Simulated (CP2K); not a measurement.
# PM3 run of HCN (hydrogen cyanide)

What is the vertical electron affinity of HCN (hydrogen cyanide) at PM3? 

The calculation is run with CP2K 2026.2.

4 further runs of the same task are left out: 4 that didn't finish.

**What was measured.**

NIST CCCBDB quotes, for the gas: dipole moment 2.98 D.

How close the calculation comes is told below.

### 1 Starting point

HCN has 3 atoms, charge 0, and is taken as a singlet. As SMILES, `C#N`. The shape is that of a PBE0-D4/def2-TZVP optimisation.

Bond lengths: C1–N2 1.146 Å, C1–H3 1.069 Å. Angles: N2–C1–H3 180.0°.

### 2 A single-point energy at PM3

The input, qs.inp:

```
&FORCE_EVAL
  METHOD QUICKSTEP
  &DFT
    CHARGE 0
    MULTIPLICITY 1
    &QS
      METHOD PM3
      EPS_DEFAULT 1.0E-10
      &SE
        &COULOMB
          CUTOFF [angstrom] 50
          RC_RANGE [angstrom] 0
        &END COULOMB
        &EXCHANGE
          CUTOFF [angstrom] 50
          RC_RANGE [angstrom] 0
        &END EXCHANGE
      &END SE
    &END QS
    ! cluster boundary conditions
    &POISSON
      PERIODIC NONE
      POISSON_SOLVER ANALYTIC
    &END POISSON
    &SCF
      SCF_GUESS ATOMIC
      EPS_SCF 1.0E-07
      MAX_SCF 80
      &DIAGONALIZATION
        ALGORITHM STANDARD
      &END DIAGONALIZATION
      &MIXING
        METHOD DIRECT_P_MIXING
        ALPHA 0.4
      &END MIXING
    &END SCF
    ! extra output
    &PRINT
      &MOMENTS
        PERIODIC F
        REFERENCE COM
        MAX_MOMENT 1
      &END MOMENTS
      &MO ON
        ENERGIES T
        OCCUPATION_NUMBERS T
        NDIGITS 6
        &EACH
          QS_SCF 0
        &END EACH
        ADD_LAST NUMERIC
      &END MO
      &HIRSHFELD OFF
      &END HIRSHFELD
    &END PRINT
  &END DFT
  ! structure
  &SUBSYS
    ! box in angstrom
    &CELL
      ABC [angstrom] 16.5 18.1 16.5
      PERIODIC NONE
    &END CELL
    &COORD
      UNIT bohr
      C     -0.0105825    -0.0461093    -0.0105825
      N      0.4762110     2.0049994     0.4822581
      H     -0.4656285    -1.9588901    -0.4714867
    &END COORD
    &TOPOLOGY
      &CENTER_COORDINATES
      &END CENTER_COORDINATES
    &END TOPOLOGY
  &END SUBSYS
&END FORCE_EVAL

&GLOBAL
  PROJECT_NAME qs
  RUN_TYPE ENERGY
  PRINT_LEVEL MEDIUM
&END GLOBAL
```

Run with:

```bash
$ OMP_NUM_THREADS=1 cp2k.psmp -i qs.inp > qs.out 2>&1
```

Output:

```text
CP2K| version string:                                       CP2K version 2026.2
[...]
 GLOBAL| Method name                                                        CP2K
[...]
 GLOBAL| Run type                                                         ENERGY
[...]
                             - Atoms:                                          3
[...]
                             - Spherical basis functions:                      9
[...]
 Number of electrons:                                                         10
[...]
     1 P_Mix/Diag. 0.40E+00    0.0     0.90478258        -8.1964484487 -8.20E+00
[...]
    17 DIIS/Diag.  0.15E-07    0.0     0.00000002       -10.8429528840 -1.24E-13
  *** SCF run converged in    17 steps ***
  Core-core repulsion energy [eV]:                            255.52468079320352
  Core Hamiltonian energy [eV]:                              -462.84216607058124
  Two-electron integral energy [eV]:                         -175.46853557658721
  Electronic energy [eV]:                                    -550.57643385887479
  Total energy [eV]:                                         -295.05175306567133
  Atomic reference energy [eV]:                               296.48700445722471
  Heat of formation [kcal/mol]:                                33.09768598804020
[...]
 SE_DIPOLE| Moment [Debye]          0.60309264       2.53797770       0.61072678
 SE_DIPOLE| Derivative [a.u.]       0.00000000       0.00000000       0.00000000
 ENERGY| Total FORCE_EVAL ( QS ) energy [hartree]            -10.842952884021800
[...]
```

Wall time 0.22 s (1 thread of Arm Neoverse V2, shared host).

### 3 The doublet anion, same level

The input, molecule.inp:

```
&GLOBAL
  PROJECT_NAME molecule
  RUN_TYPE ENERGY
  PRINT_LEVEL MEDIUM
&END GLOBAL
&FORCE_EVAL
  METHOD Quickstep
  &DFT
    CHARGE -1
    MULTIPLICITY 2
    SPIN_POLARIZED T
    &QS
      METHOD PM3
      EPS_DEFAULT 1.0E-10
      &SE
        &COULOMB
          CUTOFF [angstrom] 50
          RC_RANGE [angstrom] 0
        &END COULOMB
        &EXCHANGE
          CUTOFF [angstrom] 50
          RC_RANGE [angstrom] 0
        &END EXCHANGE
      &END SE
    &END QS
    &POISSON
      PERIODIC NONE
      POISSON_SOLVER ANALYTIC
    &END POISSON
    &SCF
      SCF_GUESS ATOMIC
      EPS_SCF 1.0E-07
      MAX_SCF 80
      ADDED_MOS 2
      &DIAGONALIZATION
        ALGORITHM STANDARD
      &END DIAGONALIZATION
      &MIXING
        METHOD DIRECT_P_MIXING
        ALPHA 0.4
      &END MIXING
    &END SCF
    &PRINT
      &MOMENTS
        PERIODIC F
        REFERENCE COM
        MAX_MOMENT 1
      &END MOMENTS
      &MO ON
        ENERGIES T
        OCCUPATION_NUMBERS T
        NDIGITS 6
        &EACH
          QS_SCF 0
        &END EACH
        ADD_LAST NUMERIC
      &END MO
      &HIRSHFELD OFF
      &END HIRSHFELD
    &END PRINT
  &END DFT
  &SUBSYS
    &CELL
      ABC 16.5 18.1 16.5
      PERIODIC NONE
    &END CELL
    &COORD
      UNIT bohr
      C     -0.0105825    -0.0461093    -0.0105825
      N      0.4762110     2.0049994     0.4822581
      H     -0.4656285    -1.9588901    -0.4714867
    &END COORD
    &TOPOLOGY
      &CENTER_COORDINATES
      &END CENTER_COORDINATES
    &END TOPOLOGY
  &END SUBSYS
&END FORCE_EVAL
```

Run with:

```bash
$ OMP_NUM_THREADS=1 cp2k.psmp -i molecule.inp -o molecule.out
```

Output:

```text
CP2K| version string:                                       CP2K version 2026.2
[...]
 GLOBAL| Method name                                                        CP2K
[...]
 GLOBAL| Run type                                                         ENERGY
[...]
                             - Atoms:                                          3
[...]
                             - Spherical basis functions:                      9
[...]
 Number of electrons:                                                          6
[...]
     1 P_Mix/Diag. 0.40E+00    0.0     0.45235202        -8.3462234766 -8.35E+00
[...]
    29 DIIS/Diag.  0.61E-07    0.0     0.00000008       -10.7820069770 -4.09E-14
  *** SCF run converged in    29 steps ***
  Core-core repulsion energy [eV]:                            255.52468079320352
  Core Hamiltonian energy [eV]:                              -488.37268248257237
  Two-electron integral energy [eV]:                         -121.09065781289540
  Electronic energy [eV]:                                    -548.91801138902008
  Total energy [eV]:                                         -293.39333059581656
  Atomic reference energy [eV]:                               296.48700445722471
  Heat of formation [kcal/mol]:                                71.34181970969807
[...]
 SE_DIPOLE| Moment [Debye]         -0.23893334      -1.02654193      -0.24100942
 SE_DIPOLE| Derivative [a.u.]       0.00000000       0.00000000       0.00000000
 ENERGY| Total FORCE_EVAL ( QS ) energy [hartree]            -10.782006977022101
[...]
```

It took 0.24 s on 1 thread of Arm Neoverse V2, shared host.

### 4 Results

Level: PM3.

| quantity | value |
| --- | --- |
| singlet HCN: total energy | -10.84295 Eh |
| singlet HCN: dipole moment | 2.68 D |
| singlet HCN: HOMO energy | -12.59 eV |
| singlet HCN: heat of formation | 33.1 kcal/mol |
| doublet anion: total energy | -10.78201 Eh |
| doublet anion: HOMO energy (highest over α and β) | 1.19 eV |
| doublet anion: LUMO energy (lowest over α and β) | 9.24 eV |
| doublet anion: heat of formation | 71.3 kcal/mol |
| vertical electron affinity (to the doublet anion) | -1.658 eV |

The anion lies 1.66 eV (38 kcal/mol) above the neutral: the electron isn't bound at this level. The measured dipole moment is 2.98 D (NIST CCCBDB); the computed value is 0.30 D (10 %) too low. The HOMO (doublet anion) lies at positive energy, 1.19 eV: the electron is unbound at this level or held by a compact basis; values depend on the basis.
